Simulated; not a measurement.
# AlH3 (singlet): correlated methods under varied settings at distance Al1–H3 = 1.891 Å

What do other methods and options give for AlH3 (singlet) at this geometry, and how long do they take?

Computed with an electronic-structure code, Gaussian basis. Level: the settings change from run to run.

21 further runs of the same task are left out: 9 for a known fault of the program, 9 that didn't finish, 3 set aside as unsound or not needed.

### 1 The geometry

The geometry derives from a PBE0/def2-TZVP stationary point (not a proven minimum). One bond is set to the value named and the two fragments are kept rigid.

4 atoms, charge 0, spin multiplicity 1.

Atoms are counted from 1 here; the program's logs count them from 0.

Bond lengths: Al1–H2 1.586 Å, Al1–H3 1.891 Å, Al1–H4 1.586 Å. Angles: H2–Al1–H3 120.0°, H2–Al1–H4 120.0°, H3–Al1–H4 120.0°.

### 2 NEVPT4(SD)(4,3)/def2-mTZVP

The input, in.yaml:

```yaml
crystal:
  periodic: [false, false, false]
  atoms:
    - {symbol: Al, position_ang: [0.005209, -0.008828, 0.000018]}
    - {symbol: H, position_ang: [1.590985, 0.006223, -0.000065]}
    - {symbol: H, position_ang: [-0.955791, 1.619775, -0.003309]}
    - {symbol: H, position_ang: [-0.774643, -1.389673, 0.002891]}
basis:
  gaussian: {orbitals: def2-mTZVP, fitting: {mean_field: def2-universal-jkfit}}
correlation: {method: fic_nevpt4_sd, electrons: outside_noble_gas, active_space: {window: {electrons: 4, orbitals: 3}, states: [{multiplicity: 1, weights: [1, 1, 1, 1]}]}}
accuracy: high
```

On the command line:

```
$ dft run in.yaml --threads 1 --pin off --events-out ev --progress --plain --max-ram 2393MiB
```

Standard output:

```text
Functional definition: HF
  name "HF"
  cite "Fock, Z. Phys. 61, 126 (1930) doi:10.1007/BF01340294"
  parent pbe
  exchange = exact_x
  correlation = 0
182 factors; integrals over basis functions are off by at most 9.2e-1 eV
mean field evaluation 1: about -6628.6257 eV, gradient 8.5e0 eV
mean field evaluation 2: about -6629.0226 eV, gradient 2.3e0 eV
mean field evaluation 4: about -6629.0546 eV, gradient 5.3e-2 eV
mean field -6629.05463270 eV, -243.6132644170 hartree, gradient 1.1e-8 eV, S^2 0.000000; 0 other end points of the search recorded, 0 dependent functions left out
reference -6629.05463270 eV, -243.6132644170 hartree; 8, 8 occupied and 23, 23 virtual orbitals, 182 factors
state -6628.83287122 eV, -243.6051148331 hartree
state -6623.53148318 eV, -243.4102924159 hartree
state -6622.41678139 eV, -243.3693278808 hartree
state -6617.29309102 eV, -243.1810357328 hartree
state -6628.83287122 eV, -243.6051148331 hartree; corrected -6630.93102989 eV, -243.6822207421 hartree
state -6623.53148318 eV, -243.4102924159 hartree; corrected -6626.42309924 eV, -243.5165573462 hartree
state -6622.41678139 eV, -243.3693278808 hartree; corrected -6625.78250363 eV, -243.4930158917 hartree
state -6617.29309102 eV, -243.1810357328 hartree; corrected -6620.71213095 eV, -243.3066831327 hartree
Total energy: -6625.96219093 eV, -243.4996192782 hartree
```

It took 0.33 s on 1 thread of Arm Neoverse V2, shared host.

From the report: 3 determinants; active occupations (of the averaged states) 1.50, 1.50, 1.00.

### 3 CASSCF(6,3)/6-31G

The input, in.yaml:

```yaml
crystal:
  periodic: [false, false, false]
  atoms:
    - {symbol: Al, position_ang: [0.005209, -0.008828, 0.000018]}
    - {symbol: H, position_ang: [1.590985, 0.006223, -0.000065]}
    - {symbol: H, position_ang: [-0.955791, 1.619775, -0.003309]}
    - {symbol: H, position_ang: [-0.774643, -1.389673, 0.002891]}
basis:
  gaussian: {orbitals: 6-31G, point_charges: [{charge: -1.00, position_ang: [6.174, -0.590, -0.884]}]}
correlation: {active_space: {window: {electrons: 6, orbitals: 3}}}
scf: {lower_state_search: light}
output: {forces: true}
```

The command is unchanged.

Standard output (excerpt; [...] marks lines left out):

```text
Functional definition: HF
  name "HF"
  cite "Fock, Z. Phys. 61, 126 (1930) doi:10.1007/BF01340294"
  parent pbe
[...]
234 factors; integrals over basis functions are off by at most 1.5e-4 eV
[...]
mean field -6627.95632496 eV, -243.5729023521 hartree, gradient 1.7e-6 eV, S^2 0.000000; 0 other end points of the search recorded, 0 dependent functions left out
reference -6627.95632496 eV, -243.5729023521 hartree; 8, 8 occupied and 11, 11 virtual orbitals, 234 factors
state -6627.95632496 eV, -243.5729023521 hartree
[...]
Total energy: -6627.95632496 eV, -243.5729023521 hartree
Atom 0 at     0.005209    -0.008828     0.000018 Å, force    -0.722565     1.979761    -0.057147 eV/Å
Atom 1 at     1.590985     0.006223    -0.000065 Å, force    -0.029606     0.119429     0.034832 eV/Å
Atom 2 at    -0.955791     1.619775    -0.003309 Å, force     1.059419    -1.999581     0.015360 eV/Å
Atom 3 at    -0.774643    -1.389673     0.002891 Å, force    -0.307803    -0.093991     0.012704 eV/Å
Dipole moment:     0.196633    -0.146402    -0.006618 e Å
```

It took 0.18 s on 1 thread of Arm Neoverse V2, shared host.

From the report: 1 determinant; active occupations 2.00, 2.00, 2.00. With so small a space the active step adds no correlation: the energy is the mean field's.

### 4 BCCD/def2-SVPD

The input, in.yaml:

```yaml
crystal:
  periodic: [false, false, false]
  atoms:
    - {symbol: Al, position_ang: [0.005209, -0.008828, 0.000018]}
    - {symbol: H, position_ang: [1.590985, 0.006223, -0.000065]}
    - {symbol: H, position_ang: [-0.955791, 1.619775, -0.003309]}
    - {symbol: H, position_ang: [-0.774643, -1.389673, 0.002891]}
basis:
  gaussian: {orbitals: def2-SVPD}
magnetization: {spin_polarized: false}
hamiltonian: {xc: {name: B3LYP}, pseudopotentials: {relativity: scalar}}
correlation: {method: bccd, electrons: outside_noble_gas, diis_vectors: 4}
```

Launched as before.

Standard output (excerpt; [...] marks lines left out):

```text
Functional definition: B3LYP
  name "B3LYP"
  cite "Stephens, Devlin, Chabalowski & Frisch, J. Phys. Chem. 98, 11623 (1994) doi:10.1021/j100096a001"
  cite "Becke, Phys. Rev. A 38, 3098 (1988) doi:10.1103/PhysRevA.38.3098"
  cite "Lee, Yang & Parr, Phys. Rev. B 37, 785 (1988) doi:10.1103/PhysRevB.37.785"
  cite "Vosko, Wilk & Nusair, Can. J. Phys. 58, 1200 (1980) doi:10.1139/p80-159"
[...]
449 factors; integrals over basis functions are off by at most 1.2e-3 eV
[...]
mean field -6653.87544767 eV, -244.5254125429 hartree, gradient 5.3e-6 eV, S^2 0.000000; 0 other end points of the search recorded, 0 dependent functions left out
5 core orbitals not correlated: weight in the atoms' cores, before any rotation towards them, 1.000 or more for the frozen orbitals, at most 0.000 for the correlated occupied ones
reference -6637.63938351 eV, -243.9287481906 hartree; 3, 3 occupied and 40, 40 virtual orbitals, 449 factors
second order -2.29848127 eV of doubles, -0.11584745 eV of singles
cycle   1  -2.87720531 eV  change   -4.6e-1 eV  update   5.2e-2
[...]
cycle   9  -3.06269667 eV  change   -5.4e-6 eV  update   3.0e-6
Total energy: -6640.70208018 eV, -244.0413002173 hartree
Relativity: scalar
```

Run time: 0.87 s. Hardware: 1 thread of Arm Neoverse V2, shared host.

From the report: correlation -3.0627 eV; largest double amplitude 0.05.

### 5 CASSCF(12,7)/def2-SVP

The input, in.yaml:

```yaml
crystal:
  periodic: [false, false, false]
  atoms:
    - {symbol: Al, position_ang: [0.005209, -0.008828, 0.000018]}
    - {symbol: H, position_ang: [1.590985, 0.006223, -0.000065]}
    - {symbol: H, position_ang: [-0.955791, 1.619775, -0.003309]}
    - {symbol: H, position_ang: [-0.774643, -1.389673, 0.002891]}
basis:
  gaussian: {orbitals: def2-SVP, point_charges: [{charge: 0.50, position_ang: [4.454, -0.879, 0.550]}]}
correlation: {active_space: {window: {electrons: 12, orbitals: 7}}}
output: {forces: true}
```

Same command.

Standard output (excerpt; [...] marks lines left out):

```text
Functional definition: HF
  name "HF"
  cite "Fock, Z. Phys. 61, 126 (1930) doi:10.1007/BF01340294"
  parent pbe
[...]
314 factors; integrals over basis functions are off by at most 1.3e-3 eV
[...]
mean field -6627.08539588 eV, -243.5408962988 hartree, gradient 4.2e-7 eV, S^2 0.000000; 0 other end points of the search recorded, 0 dependent functions left out
reference -6627.08539588 eV, -243.5408962988 hartree; 8, 8 occupied and 25, 25 virtual orbitals, 314 factors
state -6627.60057600 eV, -243.5598288189 hartree
[...]
Total energy: -6627.60057600 eV, -243.5598288189 hartree
Atom 0 at     0.005209    -0.008828     0.000018 Å, force    -1.377849     1.672036    -0.042523 eV/Å
Atom 1 at     1.590985     0.006223    -0.000065 Å, force     0.133909    -0.028346     0.049424 eV/Å
Atom 2 at    -0.955791     1.619775    -0.003309 Å, force     1.160070    -1.824392     0.008797 eV/Å
Atom 3 at    -0.774643    -1.389673     0.002891 Å, force     0.162134     0.148541     0.008899 eV/Å
Dipole moment:    -0.084893    -0.048666    -0.007259 e Å
```

It took 0.33 s on 1 thread of Arm Neoverse V2, shared host.

From the report: 49 determinants; active occupations 2.00, 2.00, 2.00, 2.00, 2.00, 1.96, 0.04.

### 6 HF/cc-pVDZ

The input, in.yaml:

```yaml
crystal:
  periodic: [false, false, false]
  atoms:
    - {symbol: Al, position_ang: [0.005209, -0.008828, 0.000018]}
    - {symbol: H, position_ang: [1.590985, 0.006223, -0.000065]}
    - {symbol: H, position_ang: [-0.955791, 1.619775, -0.003309]}
    - {symbol: H, position_ang: [-0.774643, -1.389673, 0.002891]}
basis:
  gaussian: {orbitals: cc-pVDZ}
magnetization: {spin_polarized: false}
hamiltonian: {xc: hf}
scf: {lower_state_search: full}
output: {orbitals: {seedname: orbitals}}
```

The command is unchanged.

Standard output:

```text
Functional definition: HF
  name "HF"
  cite "Fock, Z. Phys. 61, 126 (1930) doi:10.1007/BF01340294"
  parent pbe
  exchange = exact_x
  correlation = 0
308 factors; integrals over basis functions are off by at most 1.4e-3 eV
mean field evaluation 1: about -6628.6848 eV, gradient 8.1e0 eV
mean field evaluation 2: about -6628.6852 eV, gradient 8.1e0 eV
mean field evaluation 4: about -6629.1005 eV, gradient 2.3e-1 eV
mean field evaluation 8: about -6629.1006 eV, gradient 2.8e-4 eV
mean field -6629.10059161 eV, -243.6149533760 hartree, gradient 7.2e-6 eV, S^2 0.000000; 0 other end points of the search recorded, 0 dependent functions left out
reference -6629.10059161 eV, -243.6149533760 hartree; 8, 8 occupied and 25, 25 virtual orbitals, 308 factors
Total energy: -6629.10059161 eV, -243.6149533760 hartree
```

Run time: 0.12 s. Hardware: 1 thread of Arm Neoverse V2, shared host.

### 7 CCSD on UHF/cc-pVDZ

in.yaml, as its differences from that of step 6:

```diff
@@ -9,5 +9,5 @@
   gaussian: {orbitals: cc-pVDZ}
-magnetization: {spin_polarized: false}
-hamiltonian: {xc: hf}
-scf: {lower_state_search: full}
-output: {orbitals: {seedname: orbitals}}
+magnetization: {spin_polarized: true, initial_magnetization: 0}
+correlation: {method: ccsd, electrons: outside_noble_gas}
+scf: {lower_state_search: off}
+output: {forces: true}
```

Launched as before.

Standard output (excerpt; [...] marks lines left out):

```text
Functional definition: HF
  name "HF"
  cite "Fock, Z. Phys. 61, 126 (1930) doi:10.1007/BF01340294"
  parent pbe
[...]
308 factors; integrals over basis functions are off by at most 1.4e-3 eV
[...]
mean field -6629.10059161 eV, -243.6149533760 hartree, gradient 2.5e-6 eV, S^2 0.000000; 0 other end points of the search recorded, 0 dependent functions left out
5 core orbitals not correlated: weight in the atoms' cores, before any rotation towards them, 1.000 or more for the frozen orbitals, at most 0.000 for the correlated occupied ones
reference -6629.10059161 eV, -243.6149533760 hartree; 3, 3 occupied and 25, 25 virtual orbitals, 308 factors
second order -2.09749162 eV of doubles, -0.00000000 eV of singles
cycle   1  -2.57868833 eV  change   -4.8e-1 eV  update   5.5e-2
[...]
cycle  10  -2.78354791 eV  change   -1.1e-6 eV  update   4.6e-7
[...]
Total energy: -6631.88413952 eV, -243.7172468750 hartree
Atom 0 at     0.005209    -0.008828     0.000018 Å, force    -1.106036     1.874393    -0.003829 eV/Å
Atom 1 at     1.590985     0.006223    -0.000065 Å, force    -0.025310     0.062988    -0.000129 eV/Å
Atom 2 at    -0.955791     1.619775    -0.003309 Å, force     1.174247    -1.989990     0.004065 eV/Å
Atom 3 at    -0.774643    -1.389673     0.002891 Å, force    -0.042901     0.052609    -0.000107 eV/Å
Dipole moment:     0.060635    -0.102757     0.000210 e Å
Checks for a lower state left out: starts, cluster_reference, orbital_swaps, neighbouring_geometries, increment
```

Run time: 0.57 s. Hardware: 1 thread of Arm Neoverse V2, shared host.

From the report: ⟨S²⟩ of the determinant 0.000 (pure singlet: 0.00); correlation -2.7835 eV; T1 0.011; largest double amplitude 0.08.

### 8 CCSD(T) on UHF/def2-mTZVP

in.yaml, as its differences from that of step 7:

```diff
@@ -8,6 +8,7 @@
 basis:
-  gaussian: {orbitals: cc-pVDZ}
+  gaussian: {orbitals: def2-mTZVP}
 magnetization: {spin_polarized: true, initial_magnetization: 0}
-correlation: {method: ccsd, electrons: outside_noble_gas}
-scf: {lower_state_search: off}
+correlation: {method: ccsd_t, electrons: outside_noble_gas}
+accuracy: high
+scf: {omitted_lower_state_checks: [cluster_reference]}
 output: {forces: true}
```

Same command.

Standard output (excerpt; [...] marks lines left out):

```text
Functional definition: HF
  name "HF"
  cite "Fock, Z. Phys. 61, 126 (1930) doi:10.1007/BF01340294"
  parent pbe
[...]
569 factors; integrals over basis functions are off by at most 3.9e-9 eV
[...]
mean field -6629.05397594 eV, -243.6132402816 hartree, gradient 2.7e-8 eV, S^2 0.000000; 0 other end points of the search recorded, 0 dependent functions left out
5 core orbitals not correlated: weight in the atoms' cores, before any rotation towards them, 1.000 or more for the frozen orbitals, at most 0.000 for the correlated occupied ones
reference -6629.05397594 eV, -243.6132402816 hartree; 3, 3 occupied and 23, 23 virtual orbitals, 569 factors
second order -1.43545821 eV of doubles, -0.00000000 eV of singles
cycle   1  -1.78580813 eV  change   -3.5e-1 eV  update   5.5e-2
[...]
cycle  19  -1.98638791 eV  change  -2.4e-10 eV  update  6.0e-10
perturbative correction -0.03084047 eV, -0.0011333663 hartree
[...]
Total energy: -6631.07120432 eV, -243.6873720573 hartree
Atom 0 at     0.005209    -0.008828     0.000018 Å, force    -1.105464     1.873424    -0.003827 eV/Å
Atom 1 at     1.590985     0.006223    -0.000065 Å, force     0.081007     0.056436    -0.000119 eV/Å
Atom 2 at    -0.955791     1.619775    -0.003309 Å, force     1.113024    -1.886236     0.003853 eV/Å
Atom 3 at    -0.774643    -1.389673     0.002891 Å, force    -0.088567    -0.043625     0.000093 eV/Å
Dipole moment:     0.061795    -0.104723     0.000214 e Å
Checks for a lower state left out: cluster_reference
```

Run time: 1.1 s. Hardware: 1 thread of Arm Neoverse V2, shared host.

From the report: ⟨S²⟩ of the determinant 0.000 (pure singlet: 0.00); correlation -2.0172 eV; T1 0.014; largest double amplitude 0.08.

### 9 BCCD on RHF/x2c-TZVPPall

The input, in.yaml:

```yaml
crystal:
  periodic: [false, false, false]
  atoms:
    - {symbol: Al, position_ang: [0.005209, -0.008828, 0.000018]}
    - {symbol: H, position_ang: [1.590985, 0.006223, -0.000065]}
    - {symbol: H, position_ang: [-0.955791, 1.619775, -0.003309]}
    - {symbol: H, position_ang: [-0.774643, -1.389673, 0.002891]}
basis:
  gaussian: {orbitals: x2c-TZVPPall}
magnetization: {spin_polarized: false}
correlation: {method: bccd, electrons: valence}
```

The command is unchanged.

Standard output (excerpt; [...] marks lines left out):

```text
Functional definition: HF
  name "HF"
  cite "Fock, Z. Phys. 61, 126 (1930) doi:10.1007/BF01340294"
  parent pbe
[...]
470 factors; integrals over basis functions are off by at most 1.1e-3 eV
[...]
mean field -6641.17745960 eV, -244.0587700886 hartree, gradient 1.0e-6 eV, S^2 0.000000; 0 other end points of the search recorded, 0 dependent functions left out
5 core orbitals not correlated: weight in the atoms' cores, before any rotation towards them, 1.000 or more for the frozen orbitals, at most 0.000 for the correlated occupied ones
reference -6641.17745960 eV, -244.0587700886 hartree; 3, 3 occupied and 76, 76 virtual orbitals, 470 factors
second order -2.55771524 eV of doubles, -0.00000000 eV of singles
cycle   1  -3.02393667 eV  change   -4.7e-1 eV  update   5.5e-2
[...]
cycle   9  -3.23169279 eV  change    4.4e-6 eV  update   2.7e-6
Total energy: -6644.40915239 eV, -244.1775326079 hartree
Relativity: scalar
```

It took 0.87 s on 1 thread of Arm Neoverse V2, shared host.

From the report: correlation -3.2317 eV; largest double amplitude 0.07.

### 10 CASSCF(4,3)/cc-pVDZ

in.yaml, as its differences from that of step 9:

```diff
@@ -8,4 +8,4 @@
 basis:
-  gaussian: {orbitals: x2c-TZVPPall}
-magnetization: {spin_polarized: false}
-correlation: {method: bccd, electrons: valence}
+  gaussian: {orbitals: cc-pVDZ, point_charges: [{charge: 0.50, position_ang: [5.466, -0.760, 0.350]}]}
+correlation: {active_space: {window: {electrons: 4, orbitals: 3}, states: [{multiplicity: 1, weights: [1, 1, 1, 0.5]}], root: 0}}
+output: {forces: true}
```

Same command.

Standard output (excerpt; [...] marks lines left out):

```text
Functional definition: HF
  name "HF"
  cite "Fock, Z. Phys. 61, 126 (1930) doi:10.1007/BF01340294"
  parent pbe
[...]
598 factors; integrals over basis functions are off by at most 2.3e-7 eV
[...]
mean field -6629.13420774 eV, -243.6161887457 hartree, gradient 1.3e-6 eV, S^2 0.000000; 0 other end points of the search recorded, 0 dependent functions left out
reference -6629.13420774 eV, -243.6161887457 hartree; 8, 8 occupied and 25, 25 virtual orbitals, 598 factors
state -6628.99479463 eV, -243.6110654087 hartree
state -6623.67547771 eV, -243.4155841172 hartree
state -6622.44023578 eV, -243.3701898136 hartree
state -6617.22430664 eV, -243.1785079534 hartree
[...]
Total energy: -6628.99479463 eV, -243.6110654087 hartree
Atom 0 at     0.005209    -0.008828     0.000018 Å, force    -1.861385     1.901556    -0.021529 eV/Å
Atom 1 at     1.590985     0.006223    -0.000065 Å, force     0.224058     0.054736     0.012912 eV/Å
Atom 2 at    -0.955791     1.619775    -0.003309 Å, force     1.438702    -2.223280     0.008208 eV/Å
Atom 3 at    -0.774643    -1.389673     0.002891 Å, force     0.219364     0.259945     0.004207 eV/Å
Dipole moment:     0.044696    -0.083303    -0.002449 e Å
```

It took 0.45 s on 1 thread of Arm Neoverse V2, shared host.

From the report: 9 determinants; active occupations (of the averaged states) 1.57, 1.57, 0.86.

### 11 All runs side by side

Where basis and cores are those of an earlier FCI/cc-pVDZ run (-6631.9327 eV), and the state is the same kind, the miss against it is given.

```
                                                                 level         correlated  functions  energy (eV)  from FCI (meV)    time
                   NEVPT4(SD)(4,3)/def2-mTZVP (mean of several states)  outside noble gas         31   -6625.9622                  0.33 s
                             CASSCF(6,3)/6-31G (beside a point charge)                            19   -6627.9563                  0.18 s
                    BCCD/def2-SVPD (on B3LYP orbitals, relativity set)  outside noble gas         48   -6640.7021                  0.87 s
                         CASSCF(12,7)/def2-SVP (beside a point charge)                            33   -6627.6006                  0.33 s
                                                            HF/cc-pVDZ                            33   -6629.1006          2832.1  0.12 s
                                                   CCSD on UHF/cc-pVDZ  outside noble gas         33   -6631.8841            48.5  0.57 s
                                             CCSD(T) on UHF/def2-mTZVP  outside noble gas         31   -6631.0712                   1.1 s
                                              BCCD on RHF/x2c-TZVPPall            valence         84   -6644.4092                  0.87 s
CASSCF(4,3)/cc-pVDZ (lowest root of an average, beside a point charge)                            33   -6628.9948                  0.45 s
```

### 12 Summary of results

| quantity | value |
| --- | --- |
| runs | 9 |
| quickest | HF/cc-pVDZ, 0.12 s |
| slowest | CCSD(T) on UHF/def2-mTZVP, 1.1 s |

In words: Total energies in different bases, with other cores or another treatment of relativity can't be set against each other. CCSD(T) on UHF/def2-mTZVP took 9 times as long as HF/cc-pVDZ; the jobs differ in more than the method. Hartree-Fock, CASSCF and CASCI lack dynamic correlation by design.
